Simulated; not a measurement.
# AlCF (triplet): from Hartree-Fock to the top rungs at a displaced geometry (v1), cc-pVDZ, part 2 of 2

Gaussian basis; cc-pVDZ, core rule «outside noble gas», up to 7 orbitals frozen.

**8. CCSDT(Q) on UHF**

in.yaml

```yaml
crystal:
  periodic: [false, false, false]
  atoms:
    - {symbol: C, position_ang: [-0.015433, -0.009008, 1.863406]}
    - {symbol: Al, position_ang: [-0.016266, -0.025151, -0.087947]}
    - {symbol: F, position_ang: [0.031698, 0.034159, -1.775460]}
basis:
  gaussian: {orbitals: cc-pVDZ}
magnetization: {spin_polarized: true, initial_magnetization: 2}
correlation: {method: ccsdt_q, electrons: outside_noble_gas}
```

Run with:

```sh
dft run in.yaml --threads 1 --pin off --events-out ev --progress --plain --max-ram 2393MiB
```

What it wrote:

```text
Functional definition: HF
  name "HF"
  cite "Fock, Z. Phys. 61, 126 (1930) doi:10.1007/BF01340294"
  parent pbe
  exchange = exact_x
  correlation = 0
805 factors; integrals over basis functions are off by at most 2.0e-7 eV
mean field evaluation 1: about -10314.6139 eV, gradient 2.0e1 eV
mean field evaluation 2: about -10314.6175 eV, gradient 2.0e1 eV
mean field evaluation 4: about -10316.3327 eV, gradient 1.7e0 eV
mean field evaluation 8: about -10316.3856 eV, gradient 3.2e-1 eV
mean field evaluation 16: about -10316.5044 eV, gradient 1.6e-1 eV
mean field evaluation 32: about -10316.3612 eV, gradient 2.3e-1 eV
mean field evaluation 64: about -10316.3480 eV, gradient 1.6e-1 eV
mean field evaluation 96: about -10313.9741 eV, gradient 1.8e0 eV
mean field evaluation 128: about -10316.5057 eV, gradient 1.4e-1 eV
mean field evaluation 160: about -10316.5059 eV, gradient 9.6e-2 eV
mean field evaluation 192: about -10314.4477 eV, gradient 1.6e0 eV
mean field evaluation 224: about -10314.2888 eV, gradient 2.7e0 eV
mean field evaluation 256: about -10314.5619 eV, gradient 2.1e-1 eV
mean field evaluation 288: about -10314.5643 eV, gradient 1.0e-1 eV
mean field evaluation 320: about -10314.3546 eV, gradient 2.2e0 eV
mean field evaluation 352: about -10314.5646 eV, gradient 6.1e-2 eV
mean field evaluation 384: about -10313.8613 eV, gradient 2.9e0 eV
mean field evaluation 416: about -10314.0524 eV, gradient 4.6e-3 eV
mean field -10316.50631326 eV, -379.1246142330 hartree, gradient 2.2e-6 eV, S^2 2.399668; 12 other end points of the search recorded, 0 dependent functions left out
determinant -10316.50631326 eV, -379.1246142330 hartree, with singles and doubles -10325.88024265 eV, -379.4690997845 hartree
determinant -10314.05235334 eV, -379.0344328695 hartree, with singles and doubles -10322.88187522 eV, -379.3589118138 hartree
determinant -10314.02148649 eV, -379.0332985337 hartree, with singles and doubles -10322.82067579 eV, -379.3566627761 hartree
7 core orbitals not correlated: weight in the atoms' cores, before any rotation towards them, 1.000 or more for the frozen orbitals, at most 0.000 for the correlated occupied ones
reference -10316.50631326 eV, -379.1246142330 hartree; 8, 6 occupied and 31, 33 virtual orbitals, 805 factors
second order -8.48807992 eV of doubles, -0.00000000 eV of singles
cycle   1  -8.76807254 eV  change   -2.8e-1 eV  update   1.2e-1
cycle   2  -9.16684253 eV  change   -4.0e-1 eV  update   7.3e-2
cycle   3  -9.58223389 eV  change   -4.2e-1 eV  update   5.4e-2
cycle   4  -9.65778637 eV  change   -7.6e-2 eV  update   3.5e-2
cycle   5  -9.67843745 eV  change   -2.1e-2 eV  update   2.5e-2
cycle   6  -9.72236422 eV  change   -4.4e-2 eV  update   1.6e-2
cycle   7  -9.74131041 eV  change   -1.9e-2 eV  update   1.0e-2
cycle   8  -9.74241974 eV  change   -1.1e-3 eV  update   6.6e-3
cycle   9  -9.74284767 eV  change   -4.3e-4 eV  update   5.0e-3
cycle  10  -9.75113092 eV  change   -8.3e-3 eV  update   3.7e-3
cycle  11  -9.74942225 eV  change    1.7e-3 eV  update   2.7e-3
cycle  12  -9.75171852 eV  change   -2.3e-3 eV  update   1.5e-3
cycle  13  -9.75297889 eV  change   -1.3e-3 eV  update   8.9e-4
cycle  14  -9.75400241 eV  change   -1.0e-3 eV  update   4.9e-4
cycle  15  -9.75405153 eV  change   -4.9e-5 eV  update   3.7e-4
cycle  16  -9.75429968 eV  change   -2.5e-4 eV  update   2.3e-4
cycle  17  -9.75445241 eV  change   -1.5e-4 eV  update   1.8e-4
cycle  18  -9.75437353 eV  change    7.9e-5 eV  update   1.4e-4
cycle  19  -9.75436955 eV  change    4.0e-6 eV  update   8.6e-5
cycle  20  -9.75440142 eV  change   -3.2e-5 eV  update   5.8e-5
cycle  21  -9.75437263 eV  change    2.9e-5 eV  update   3.9e-5
cycle  22  -9.75435160 eV  change    2.1e-5 eV  update   2.7e-5
cycle  23  -9.75435846 eV  change   -6.9e-6 eV  update   1.8e-5
cycle  24  -9.75434958 eV  change    8.9e-6 eV  update   1.3e-5
cycle  25  -9.75434178 eV  change    7.8e-6 eV  update   9.7e-6
cycle  26  -9.75434332 eV  change   -1.5e-6 eV  update   7.2e-6
cycle  27  -9.75434251 eV  change    8.1e-7 eV  update   4.8e-6
cycle  28  -9.75433951 eV  change    3.0e-6 eV  update   3.1e-6
cycle  29  -9.75433851 eV  change    1.0e-6 eV  update   2.0e-6
cycle  30  -9.75433762 eV  change    8.8e-7 eV  update   1.5e-6
cycle  31  -9.75433606 eV  change    1.6e-6 eV  update   1.2e-6
cycle  32  -9.75433434 eV  change    1.7e-6 eV  update   8.8e-7
cycle  33  -9.75433360 eV  change    7.4e-7 eV  update   6.1e-7
perturbative correction -0.03801010 eV, -0.0013968453 hartree
Total energy: -10326.29865695 eV, -379.4844762265 hartree
```

It took 60 s on 1 thread of Arm Neoverse V2, shared host; peak memory 0.52 GiB.

From the report: ⟨S²⟩ of the determinant 2.400 (pure triplet: 2.00); correlation -9.7923 eV; T1 0.071; largest double amplitude 0.16.

**9. All levels against the top one**

The yardstick is RCCSDT(Q), where the cluster series has nearly closed. Rows without a time come out of other runs: HF, MP2 and CCSD of CCSD(T), CCSDT of CCSDT(Q).

| method | energy from the lowest RHF (kJ/mol) | from RCCSDT(Q) (kJ/mol) | time |
| --- | --- | --- | --- |
| RHF | 0.0 | +967.5 |  |
| UHF | -23.4 | +944.1 |  |
| RMP2 | -869.8 | +97.7 |  |
| UMP2 | -842.4 | +125.1 |  |
| CISD | -841.9 | +125.6 | 5.5 s |
| RCCSD | -929.8 | +37.7 |  |
| UCCSD | -930.6 | +36.9 |  |
| RCCSD(T) | -959.3 | +8.2 | 3.2 s |
| UCCSD(T) | -958.2 | +9.3 | 12 s |
| BCCD(T) | -959.2 | +8.3 | 3.7 s |
| RCCSDT | -964.2 | +3.3 |  |
| UCCSDT | -964.6 | +2.9 |  |
| RCCSDT(Q) | -967.5 | 0 | 52 s |
| UCCSDT(Q) | -968.2 | -0.7 | 60 s |

Among the levels timed on like hardware and quicker than the yardstick, those that no quicker one beats, quickest first: RCCSD(T) (3.2 s, +8.2 kJ/mol).

**10. Summary of results**

This closing draws on all 2 parts.

| quantity | value |
| --- | --- |
| RCCSDT(Q) below the RHF energy | -10.0274 eV |
| RMP2 from RCCSDT(Q) | +97.7 kJ/mol |
| UMP2 from RCCSDT(Q) | +125.1 kJ/mol |
| RCCSD from RCCSDT(Q) | +37.7 kJ/mol |
| RCCSD(T) from RCCSDT(Q) | +8.2 kJ/mol |
| UCCSD(T) from RCCSDT(Q) | +9.3 kJ/mol |
| UCCSDT(Q) from RCCSDT(Q) | -0.7 kJ/mol |
| levels within 1 kcal/mol (43 meV) | RCCSDT, UCCSDT, UCCSDT(Q) |
| T1 diagnostic | 0.028 |

What this shows: RCCSD(T) misses by +8.2 kJ/mol, 0.9 % of the correlation energy. These misses are within one basis, not against nature; the frozen cores of restricted and unrestricted runs differ, which can shift their rows.

For cost: RCCSD(T) gets within 8.2 kJ/mol in 3.2 s, where RCCSDT(Q) took 52 s.
